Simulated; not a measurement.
# BH₄ (doublet): one geometry, many settings at distance H1–H2 along a hydrogen transfer = 0.745 Å

What do other methods and options give for BH₄ (doublet) at this geometry, and how long do they take?

Program: an electronic-structure code, Gaussian basis. Level of theory: the settings change from run to run. These are calculated values, not measurements.

5 further runs of the same task are left out: 1 for a mislabelled method, 4 that didn't finish.

### 1 The system

The geometry derives from fragments relaxed apart (PBE0/def2-TZVP) and kept rigid, so it is no stationary point. A hydrogen atom is moved between rigid fragments.

5 atoms, charge 0, spin multiplicity 2.

Atoms are counted from 1 here; the program's logs count them from 0.

Bond lengths: H1–H2 0.745 Å, B3–H4 1.191 Å, B3–H5 1.191 Å. Angles: H4–B3–H5 129.4°.

Geometry (Å):

```xyz
5
charge 0, multiplicity 2
H    -2.21192    0.00000    0.00000
H    -1.46692    0.00000    0.00000
B     0.20908    0.00000    0.00000
H     0.71815    0.00000    1.07701
H     0.71815    0.00000   -1.07701
```

### 2 MRCISD+Q(3,6)/6-31G

Contents of in.yaml:

```yaml
crystal:
  periodic: [false, false, false]
  atoms:
    - {symbol: H, position_ang: [-2.211922, 0.000000, 0.000000]}
    - {symbol: H, position_ang: [-1.466922, 0.000000, 0.000000]}
    - {symbol: B, position_ang: [0.209078, 0.000000, 0.000000]}
    - {symbol: H, position_ang: [0.718151, 0.000000, 1.077008]}
    - {symbol: H, position_ang: [0.718152, 0.000000, -1.077008]}
basis:
  gaussian: {orbitals: 6-31G}
magnetization: {spin_polarized: false, initial_magnetization: 1}
correlation: {method: fic_mrcisd_q, electrons: outside_noble_gas, active_space: {window: {electrons: 3, orbitals: 6}}}
```

The run is started by

```console
$ dft run in.yaml --threads 1 --pin off --events-out ev --progress --plain --max-ram 2393MiB
```

Log, shortened:

```text
Functional definition: HF
  name "HF"
  cite "Fock, Z. Phys. 61, 126 (1930) doi:10.1007/BF01340294"
  parent pbe
[...]
254 factors; integrals over basis functions are off by at most 8.6e-4 eV
[...]
mean field -730.22166243 eV, -26.8351511324 hartree, gradient 3.1e-6 eV, S^2 0.750000; 6 other end points of the search recorded, 0 dependent functions left out
reference -730.22166243 eV, -26.8351511324 hartree; 5, 4 occupied and 12, 13 virtual orbitals, 254 factors
state -730.85909790 eV, -26.8585764539 hartree
contracted CI cycle   1: correlation 0.00000000 eV, 0.0000000000 hartree, residual 9.08e0 eV
contracted CI cycle   2: correlation -1.55278905 eV, -0.0570639450 hartree, residual 1.59e0 eV
contracted CI cycle   3: correlation -1.61158431 eV, -0.0592246311 hartree, residual 4.50e-1 eV
contracted CI cycle   4: correlation -1.61580868 eV, -0.0593798737 hartree, residual 1.38e-1 eV
contracted CI cycle   5: correlation -1.61622666 eV, -0.0593952342 hartree, residual 5.11e-2 eV
contracted CI cycle   6: correlation -1.61628385 eV, -0.0593973358 hartree, residual 1.75e-2 eV
contracted CI cycle   7: correlation -1.61628961 eV, -0.0593975476 hartree, residual 5.38e-3 eV
contracted CI cycle   8: correlation -1.61629009 eV, -0.0593975653 hartree, residual 1.65e-3 eV
contracted CI cycle   9: correlation -1.61629014 eV, -0.0593975672 hartree, residual 4.91e-4 eV
state -730.85909790 eV, -26.8585764539 hartree; corrected -732.53996786 eV, -26.9203472856 hartree
Total energy: -732.53996786 eV, -26.9203472856 hartree
```

Run time: 0.69 s. Hardware: 1 thread of Arm Neoverse V2, shared host.

From the report: 55 determinants; active occupations 1.97, 1.00, 0.02, 0.01, 0.00, 0.00.

### 3 MRCISD+Q(7,4)/6-31G

in.yaml: that of step 2 with these lines changed.

```diff
@@ -11,2 +11,2 @@
 magnetization: {spin_polarized: false, initial_magnetization: 1}
-correlation: {method: fic_mrcisd_q, electrons: outside_noble_gas, active_space: {window: {electrons: 3, orbitals: 6}}}
+correlation: {method: fic_mrcisd_q, electrons: outside_noble_gas, active_space: {window: {electrons: 7, orbitals: 4}, states: [{multiplicity: 2, weights: [0.5, 1, 1]}]}}
```

Launched as before.

Log, shortened:

```text
Functional definition: HF
  name "HF"
  cite "Fock, Z. Phys. 61, 126 (1930) doi:10.1007/BF01340294"
  parent pbe
[...]
384 factors; integrals over basis functions are off by at most 7.4e-8 eV
[...]
mean field -730.22165308 eV, -26.8351507886 hartree, gradient 3.1e-6 eV, S^2 0.750000; 6 other end points of the search recorded, 0 dependent functions left out
reference -730.22165308 eV, -26.8351507886 hartree; 5, 4 occupied and 12, 13 virtual orbitals, 384 factors
state -730.05900717 eV, -26.8291736618 hartree
state -721.83343099 eV, -26.5268893128 hartree
state -719.87306461 eV, -26.4548471770 hartree
contracted CI cycle   1: correlation 0.00000000 eV, 0.0000000000 hartree, residual 1.10e1 eV
contracted CI cycle   2: correlation -2.24592056 eV, -0.0825360584 hartree, residual 2.06e0 eV
contracted CI cycle   3: correlation -2.34716654 eV, -0.0862567792 hartree, residual 5.36e-1 eV
[...]
contracted CI cycle   7: correlation -3.79206229 eV, -0.1393557187 hartree, residual 4.68e-2 eV
contracted CI cycle   8: correlation -3.79220613 eV, -0.1393610050 hartree, residual 3.69e-2 eV
contracted CI cycle   9: correlation -3.79226063 eV, -0.1393630077 hartree, residual 1.63e-2 eV
contracted CI cycle  10: correlation -3.79226927 eV, -0.1393633250 hartree, residual 6.92e-3 eV
contracted CI cycle  11: correlation -3.79227096 eV, -0.1393633872 hartree, residual 3.27e-3 eV
contracted CI cycle  12: correlation -3.79227142 eV, -0.1393634041 hartree, residual 1.58e-3 eV
contracted CI cycle  13: correlation -3.79227150 eV, -0.1393634071 hartree, residual 5.73e-4 eV
contracted CI cycle  14: correlation -3.79227151 eV, -0.1393634074 hartree, residual 1.81e-4 eV
contracted CI cycle  15: correlation -3.79227151 eV, -0.1393634074 hartree, residual 5.83e-5 eV
state -719.87306461 eV, -26.4548471770 hartree; corrected -725.24645812 eV, -26.6523157460 hartree
Total energy: -726.74525871 eV, -26.7073956521 hartree
```

Wall time 0.33 s (1 thread of Arm Neoverse V2, shared host).

From the report: 3 determinants; active occupations (of the averaged states) 2.00, 1.80, 1.60, 1.60.

### 4 CCSDT on UHF/6-31G

Contents of in.yaml:

```yaml
crystal:
  periodic: [false, false, false]
  atoms:
    - {symbol: H, position_ang: [-2.211922, 0.000000, 0.000000]}
    - {symbol: H, position_ang: [-1.466922, 0.000000, 0.000000]}
    - {symbol: B, position_ang: [0.209078, 0.000000, 0.000000]}
    - {symbol: H, position_ang: [0.718151, 0.000000, 1.077008]}
    - {symbol: H, position_ang: [0.718152, 0.000000, -1.077008]}
basis:
  gaussian: {orbitals: 6-31G, point_charges: [{charge: 1.00, position_ang: [4.290, -0.491, -0.154]}]}
magnetization: {spin_polarized: true, initial_magnetization: 1}
correlation: {method: ccsdt, electrons: outside_noble_gas}
output: {forces: true}
```

Launched as before.

Log, shortened:

```text
Functional definition: HF
  name "HF"
  cite "Fock, Z. Phys. 61, 126 (1930) doi:10.1007/BF01340294"
  parent pbe
[...]
384 factors; integrals over basis functions are off by at most 7.4e-8 eV
[...]
mean field -730.37936393 eV, -26.8409465555 hartree, gradient 9.7e-6 eV, S^2 0.765325; 6 other end points of the search recorded, 0 dependent functions left out
determinant -730.37936393 eV, -26.8409465555 hartree, with singles and doubles -732.55339157 eV, -26.9208405978 hartree
determinant -729.90217312 eV, -26.8234101167 hartree, with singles and doubles -732.21123238 eV, -26.9082664793 hartree
determinant -730.37936393 eV, -26.8409465555 hartree, with singles and doubles -732.55353174 eV, -26.9208457489 hartree
determinant -729.90217312 eV, -26.8234101167 hartree, with singles and doubles -732.21127905 eV, -26.9082681943 hartree
1 core orbitals not correlated: weight in the atoms' cores, before any rotation towards them, 1.000 or more for the frozen orbitals, at most 0.000 for the correlated occupied ones
reference -730.37936393 eV, -26.8409465555 hartree; 4, 3 occupied and 12, 13 virtual orbitals, 384 factors
second order -1.58627047 eV of doubles, -0.00000000 eV of singles
cycle   1  -1.97956646 eV  change   -3.9e-1 eV  update   4.8e-2
[...]
cycle  18  -2.20730009 eV  change    2.2e-7 eV  update   1.5e-7
[...]
Total energy: -732.58666401 eV, -26.9220633375 hartree
Atom 0 at    -2.211922     0.000000     0.000000 Å, force    -1.884290    -0.009041     0.001158 eV/Å
Atom 1 at    -1.466922     0.000000     0.000000 Å, force     0.585779     0.004886    -0.001641 eV/Å
Atom 2 at     0.209078     0.000000     0.000000 Å, force     0.701523     0.090495     0.017421 eV/Å
Atom 3 at     0.718151     0.000000     1.077008 Å, force     0.327252    -0.051306     0.265528 eV/Å
Atom 4 at     0.718152     0.000000    -1.077008 Å, force     0.340755    -0.053266    -0.283886 eV/Å
Dipole moment:    -0.059981     0.003375     0.006385 e Å
```

Wall time 1.8 s (1 thread of Arm Neoverse V2, shared host).

From the report: ⟨S²⟩ of the determinant 0.765 (pure doublet: 0.75); correlation -2.2073 eV; T1 0.009; largest double amplitude 0.05.

### 5 CCSD on UHF/def2-SVPD

in.yaml: that of step 4 with these lines changed.

```diff
@@ -9,5 +9,6 @@
 basis:
-  gaussian: {orbitals: 6-31G, point_charges: [{charge: 1.00, position_ang: [4.290, -0.491, -0.154]}]}
+  gaussian: {orbitals: def2-SVPD}
 magnetization: {spin_polarized: true, initial_magnetization: 1}
-correlation: {method: ccsdt, electrons: outside_noble_gas}
+hamiltonian: {pseudopotentials: {relativity: none}}
+correlation: {method: ccsd, electrons: outside_noble_gas}
 output: {forces: true}
```

Same command.

Log, shortened:

```text
Functional definition: HF
  name "HF"
  cite "Fock, Z. Phys. 61, 126 (1930) doi:10.1007/BF01340294"
  parent pbe
[...]
517 factors; integrals over basis functions are off by at most 1.1e-3 eV
[...]
mean field -730.15393877 eV, -26.8326623338 hartree, gradient 1.5e-6 eV, S^2 0.765156; 6 other end points of the search recorded, 0 dependent functions left out
determinant -730.15393877 eV, -26.8326623338 hartree, with singles and doubles -733.77046658 eV, -26.9655672794 hartree
determinant -729.55348640 eV, -26.8105961161 hartree, with singles and doubles -733.29182802 eV, -26.9479776368 hartree
determinant -730.15393877 eV, -26.8326623338 hartree, with singles and doubles -733.73874706 eV, -26.9644016086 hartree
determinant -729.55348640 eV, -26.8105961161 hartree, with singles and doubles -733.25629963 eV, -26.9466719924 hartree
1 core orbitals not correlated: weight in the atoms' cores, before any rotation towards them, 1.000 or more for the frozen orbitals, at most 0.000 for the correlated occupied ones
reference -730.15393877 eV, -26.8326623338 hartree; 4, 3 occupied and 47, 48 virtual orbitals, 517 factors
second order -2.80773114 eV of doubles, -0.00000000 eV of singles
cycle   1  -3.58480752 eV  change    7.7e-7 eV  update   2.9e-6
[...]
cycle   4  -3.58480768 eV  change   -1.1e-7 eV  update   2.1e-7
[...]
Total energy: -733.73874645 eV, -26.9644015862 hartree
Atom 0 at    -2.211922     0.000000     0.000000 Å, force    -2.641243     0.000000    -0.000000 eV/Å
Atom 1 at    -1.466922     0.000000     0.000000 Å, force     1.527675    -0.000000     0.000000 eV/Å
Atom 2 at     0.209078     0.000000     0.000000 Å, force     0.710234    -0.000000     0.000000 eV/Å
Atom 3 at     0.718151     0.000000     1.077008 Å, force     0.201667     0.000000     0.170857 eV/Å
Atom 4 at     0.718152     0.000000    -1.077008 Å, force     0.201667     0.000000    -0.170857 eV/Å
Dipole moment:     0.118838     0.000000     0.000000 e Å
```

Run time: 3.6 s. Hardware: 1 thread of Arm Neoverse V2, shared host.

From the report: ⟨S²⟩ of the determinant 0.765 (pure doublet: 0.75); correlation -3.5848 eV; T1 0.012; largest double amplitude 0.04.

### 6 BCCD(T) on ROHF/6-31G

in.yaml: that of step 5 with these lines changed.

```diff
@@ -9,6 +9,6 @@
 basis:
-  gaussian: {orbitals: def2-SVPD}
-magnetization: {spin_polarized: true, initial_magnetization: 1}
-hamiltonian: {pseudopotentials: {relativity: none}}
-correlation: {method: ccsd, electrons: outside_noble_gas}
+  gaussian: {orbitals: 6-31G, point_charges: [{charge: 1.00, position_ang: [3.683, -0.579, -0.772]}]}
+magnetization: {spin_polarized: false, initial_magnetization: 1}
+correlation: {method: bccd_t, electrons: outside_noble_gas}
+scf: {lower_state_search: off}
 output: {forces: true}
```

The command is unchanged.

Log, shortened:

```text
Functional definition: HF
  name "HF"
  cite "Fock, Z. Phys. 61, 126 (1930) doi:10.1007/BF01340294"
  parent pbe
[...]
254 factors; integrals over basis functions are off by at most 8.6e-4 eV
[...]
mean field -730.32207744 eV, -26.8388413158 hartree, gradient 1.4e-6 eV, S^2 0.750000; 0 other end points of the search recorded, 0 dependent functions left out
1 core orbitals not correlated: weight in the atoms' cores, before any rotation towards them, 1.000 or more for the frozen orbitals, at most 0.000 for the correlated occupied ones
reference -730.32207744 eV, -26.8388413158 hartree; 4, 3 occupied and 12, 13 virtual orbitals, 254 factors
second order -1.62930938 eV of doubles, -0.05212643 eV of singles
cycle   1  -2.10372729 eV  change   -4.2e-1 eV  update   4.9e-2
[...]
cycle  16  -2.28601014 eV  change    1.1e-7 eV  update   1.4e-7
perturbative correction -0.02431388 eV, -0.0008935185 hartree
[...]
Total energy: -732.63240146 eV, -26.9237441574 hartree
Atom 0 at    -2.211922     0.000000     0.000000 Å, force    -1.830167    -0.022693     0.009583 eV/Å
Atom 1 at    -1.466922     0.000000     0.000000 Å, force     0.555544     0.011435    -0.014442 eV/Å
Atom 2 at     0.209078     0.000000     0.000000 Å, force     0.714049     0.191512     0.133578 eV/Å
Atom 3 at     0.718151     0.000000     1.077008 Å, force     0.293151    -0.101163     0.217076 eV/Å
Atom 4 at     0.718152     0.000000    -1.077008 Å, force     0.409730    -0.125766    -0.362264 eV/Å
Dipole moment:    -0.103382     0.002849     0.047947 e Å
Checks for a lower state left out: starts, cluster_reference, orbital_swaps, neighbouring_geometries, increment
```

Run time: 0.42 s. Hardware: 1 thread of Arm Neoverse V2, shared host.

From the report: correlation -2.3103 eV; largest double amplitude 0.05.

### 7 CCSD on UHF/def2-TZVP

Contents of in.yaml:

```yaml
crystal:
  periodic: [false, false, false]
  atoms:
    - {symbol: H, position_ang: [-2.211922, 0.000000, 0.000000]}
    - {symbol: H, position_ang: [-1.466922, 0.000000, 0.000000]}
    - {symbol: B, position_ang: [0.209078, 0.000000, 0.000000]}
    - {symbol: H, position_ang: [0.718151, 0.000000, 1.077008]}
    - {symbol: H, position_ang: [0.718152, 0.000000, -1.077008]}
basis:
  gaussian: {orbitals: def2-TZVP}
magnetization: {spin_polarized: true, initial_magnetization: 1}
correlation: {method: ccsd, electrons: all, diis_vectors: 12}
output: {forces: true}
```

The command is unchanged.

Log, shortened:

```text
Functional definition: HF
  name "HF"
  cite "Fock, Z. Phys. 61, 126 (1930) doi:10.1007/BF01340294"
  parent pbe
[...]
394 factors; integrals over basis functions are off by at most 1.8e-3 eV
[...]
mean field -731.02780609 eV, -26.8647763653 hartree, gradient 2.5e-6 eV, S^2 0.765426; 6 other end points of the search recorded, 0 dependent functions left out
determinant -731.02780609 eV, -26.8647763653 hartree, with singles and doubles -735.35292481 eV, -27.0237215468 hartree
determinant -730.39926965 eV, -26.8416780772 hartree, with singles and doubles -734.87657933 eV, -27.0062161731 hartree
determinant -731.02780609 eV, -26.8647763653 hartree, with singles and doubles -735.30162256 eV, -27.0218362239 hartree
determinant -730.39926965 eV, -26.8416780772 hartree, with singles and doubles -734.81652288 eV, -27.0040091394 hartree
reference -731.02780609 eV, -26.8647763653 hartree; 5, 4 occupied and 50, 51 virtual orbitals, 394 factors
second order -3.48209977 eV of doubles, -0.00000000 eV of singles
cycle   1  -4.27381637 eV  change    1.1e-7 eV  update   2.5e-6
[...]
cycle   4  -4.27381670 eV  change   -3.2e-8 eV  update   1.6e-7
[...]
Total energy: -735.30162279 eV, -27.0218362321 hartree
Atom 0 at    -2.211922     0.000000     0.000000 Å, force    -2.010691     0.000000    -0.000000 eV/Å
Atom 1 at    -1.466922     0.000000     0.000000 Å, force     0.910850    -0.000000     0.000000 eV/Å
Atom 2 at     0.209078     0.000000     0.000000 Å, force     0.959196    -0.000000     0.000000 eV/Å
Atom 3 at     0.718151     0.000000     1.077008 Å, force     0.070323     0.000000    -0.111545 eV/Å
Atom 4 at     0.718152     0.000000    -1.077008 Å, force     0.070323    -0.000000     0.111545 eV/Å
Dipole moment:     0.118368     0.000000     0.000000 e Å
```

Run time: 4.5 s. Hardware: 1 thread of Arm Neoverse V2, shared host.

From the report: ⟨S²⟩ of the determinant 0.765 (pure doublet: 0.75); correlation -4.2738 eV; T1 0.011; largest double amplitude 0.03.

### 8 CCSDT(Q)/B on UHF/cc-pVDZ

in.yaml: that of step 7 with these lines changed.

```diff
@@ -9,5 +9,7 @@
 basis:
-  gaussian: {orbitals: def2-TZVP}
+  gaussian: {orbitals: cc-pVDZ}
 magnetization: {spin_polarized: true, initial_magnetization: 1}
-correlation: {method: ccsd, electrons: all, diis_vectors: 12}
+hamiltonian: {pseudopotentials: {relativity: scalar}}
+correlation: {method: ccsdt_q_b, electrons: outside_noble_gas}
+scf: {lower_state_search: full}
 output: {forces: true}
```

Same command.

Log, shortened:

```text
Functional definition: HF
  name "HF"
  cite "Fock, Z. Phys. 61, 126 (1930) doi:10.1007/BF01340294"
  parent pbe
[...]
590 factors; integrals over basis functions are off by at most 2.2e-7 eV
[...]
mean field -730.88965485 eV, -26.8596994009 hartree, gradient 2.7e-6 eV, S^2 0.764798; 9 other end points of the search recorded, 0 dependent functions left out
determinant -730.88965485 eV, -26.8596994009 hartree, with singles and doubles -734.36208719 eV, -26.9873089357 hartree
determinant -730.26594527 eV, -26.8367784967 hartree, with singles and doubles -733.84255090 eV, -26.9682163292 hartree
determinant -730.88965485 eV, -26.8596994009 hartree, with singles and doubles -734.36213795 eV, -26.9873108012 hartree
determinant -730.26594527 eV, -26.8367784967 hartree, with singles and doubles -733.84273027 eV, -26.9682229211 hartree
[...]
reference -730.88965485 eV, -26.8596994009 hartree; 4, 3 occupied and 29, 30 virtual orbitals, 590 factors
second order -2.69384117 eV of doubles, -0.00000000 eV of singles
cycle   1  -3.25305942 eV  change   -5.6e-1 eV  update   5.3e-2
[...]
cycle  14  -3.53362224 eV  change    5.9e-7 eV  update   1.9e-7
perturbative correction -0.00104833 eV, -0.0000385255 hartree
[...]
Total energy: -734.42432542 eV, -26.9895961484 hartree
Relativity: scalar
Atom 0 at    -2.211922     0.000000     0.000000 Å, force    -2.657850     0.000000    -0.000000 eV/Å
Atom 1 at    -1.466922     0.000000     0.000000 Å, force     1.540003    -0.000000     0.000000 eV/Å
Atom 2 at     0.209078     0.000000     0.000000 Å, force     0.532226    -0.000000     0.000000 eV/Å
Atom 3 at     0.718151     0.000000     1.077008 Å, force     0.292810    -0.000000     0.320624 eV/Å
Atom 4 at     0.718152     0.000000    -1.077008 Å, force     0.292810     0.000000    -0.320624 eV/Å
Dipole moment:     0.114541    -0.000000     0.000000 e Å
```

It took 35 s on 1 thread of Arm Neoverse V2, shared host; peak memory 0.66 GiB.

From the report: ⟨S²⟩ of the determinant 0.765 (pure doublet: 0.75); correlation -3.5347 eV; T1 0.011; largest double amplitude 0.05.

### 9 All runs side by side

Where basis and cores are those of an earlier FCI/6-31G run (-732.5308 eV), and the state is the same kind, the miss against it is given.

| level | correlated | functions | energy (eV) | from FCI (meV) | time |
| --- | --- | --- | --- | --- | --- |
| MRCISD+Q(3,6)/6-31G | outside noble gas | 17 | -732.5400 | -9.2 | 0.69 s |
| MRCISD+Q(7,4)/6-31G (mean of several states) | outside noble gas | 17 | -726.7453 |  | 0.33 s |
| CCSDT on UHF/6-31G (beside a point charge) | outside noble gas | 17 | -732.5867 |  | 1.8 s |
| CCSD on UHF/def2-SVPD | outside noble gas | 52 | -733.7387 |  | 3.6 s |
| BCCD(T) on ROHF/6-31G (beside a point charge) | outside noble gas | 17 | -732.6324 |  | 0.42 s |
| CCSD on UHF/def2-TZVP | all | 55 | -735.3016 |  | 4.5 s |
| CCSDT(Q)/B on UHF/cc-pVDZ (relativity set) | outside noble gas | 34 | -734.4243 |  | 35 s |

### 10 Outcome

| quantity | value |
| --- | --- |
| runs | 7 |
| quickest | MRCISD+Q(7,4)/6-31G (mean of several states), 0.33 s |
| slowest | CCSDT(Q)/B on UHF/cc-pVDZ (relativity set), 35 s |

In words: Total energies in different bases, with other cores or another treatment of relativity can't be set against each other. CCSDT(Q)/B on UHF/cc-pVDZ (relativity set) took 105 times as long as MRCISD+Q(7,4)/6-31G (mean of several states); the jobs differ in more than the method.
